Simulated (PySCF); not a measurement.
# BH: from the state search to spectroscopic constants

One job finds the state of BH, follows it along the bond with each method and fits the curves.

The runs use PySCF 2.14.0; B cc-pVTZ, H cc-pVTZ, no relativity.

### 1 Set-up

The job is set up so:

```json
{"atoms": "B, H", "charge": "0", "basis": "B cc-pVTZ, H cc-pVTZ", "Hamiltonian": "no relativity", "basis functions": "44", "electrons treated": "6", "masses in u": "11.0093, 1.0078", "levels": "PBE0, PBE, r²SCAN, M06, B2PLYP, r²SCAN0, HSE06, HF, MP2, SCS-MP2, CCSD, CCSD(T)", "grid": "80 radial by 434 angular points", "occupations": "held fixed by the projection of orbital angular momentum", "dissociation limit": "B + H, each in its ground configuration", "starting distance in angstrom": "1.135", "values of 2S to try": "0, 2"}
```

On the command line:

```console
$ OMP_NUM_THREADS=1 python dia.py task.json out
```

After this run come: First curve: PBE0; Excited determinants; PBE (GGA); r²SCAN (meta-GGA); M06 (hybrid meta-GGA); B2PLYP (double hybrid); r²SCAN0 (hybrid meta-GGA); HSE06; RHF (mean field); Adding correlation.

What does the calculation give? Wanted: for each run, Re; ωe; De; μ.

As calculated:

Lowest PBE0 solution found, without spin–orbit coupling: ¹Σ⁺ (singlet), closed shell. State 2 has its PBE0 minimum 0.90 eV higher. State 3 has its PBE0 minimum 1.56 eV higher, as a spin-mixed determinant (⟨S²⟩ = 1.01), so this is no gap between pure states. The other levels ran on the lowest alone.

```
      level  Re (Å)  ωe (cm⁻¹)  De (eV)  μ (D)
        RHF   1.222       2483     2.67   1.74
    RHF-MP2   1.227       2431     3.47    n/a
RHF-SCS-MP2   1.227       2426     3.59    n/a
   RHF-CCSD   1.234       2361     3.59    n/a
RHF-CCSD(T)   1.235       2351     3.61    n/a
        PBE   1.252       2240     3.52   1.45
     r²SCAN   1.242       2302     3.44   1.53
       PBE0   1.241       2325     3.49   1.54
    r²SCAN0   1.235       2360     3.42   1.58
        M06   1.229       2364     3.69   1.47
      HSE06   1.240       2329     3.48   1.54
     B2PLYP   1.229       2389     3.59   1.61
   measured  1.2324     2366.9      n/a    n/a
```

De is counted to B + H in their ground configurations. A positive dipole means B(−)H(+).

Measured values: Huber and Herzberg, Constants of Diatomic Molecules, 1979.

Differences from the measured constants:

```
      level  Re (mÅ)  ωe (%)
        RHF      -10    +4.9
    RHF-MP2       -6    +2.7
RHF-SCS-MP2       -5    +2.5
   RHF-CCSD       +2    -0.3
RHF-CCSD(T)       +3    -0.7
        PBE      +20    -5.4
     r²SCAN      +10    -2.7
       PBE0       +9    -1.8
    r²SCAN0       +2    -0.3
        M06       -3    -0.1
      HSE06       +8    -1.6
     B2PLYP       -4    +0.9
```

What this shows: Judged by the measured constants: best bond length RHF-CCSD and r²SCAN0 (+2 mÅ), worst PBE (+20 mÅ); best wavenumber M06 (-0.1 %), worst PBE (-5.4 %). Hartree–Fock makes the bond too short and too stiff against this reference, as it mostly does. PBE has the long and soft bond that GGAs tend to give. Among the levels with a De in the table, it runs from 2.67 eV (RHF) to 3.69 eV (M06).

Correlated steps freeze 1 core orbital. B2PLYP dipoles, levels and charges come from its SCF part alone.

**Sources of the measured values.**

Huber and Herzberg, Constants of Diatomic Molecules, 1979 reports, for the gas: bond length Re 1.2324 Å; harmonic wavenumber ωe 2366.9 cm⁻¹.
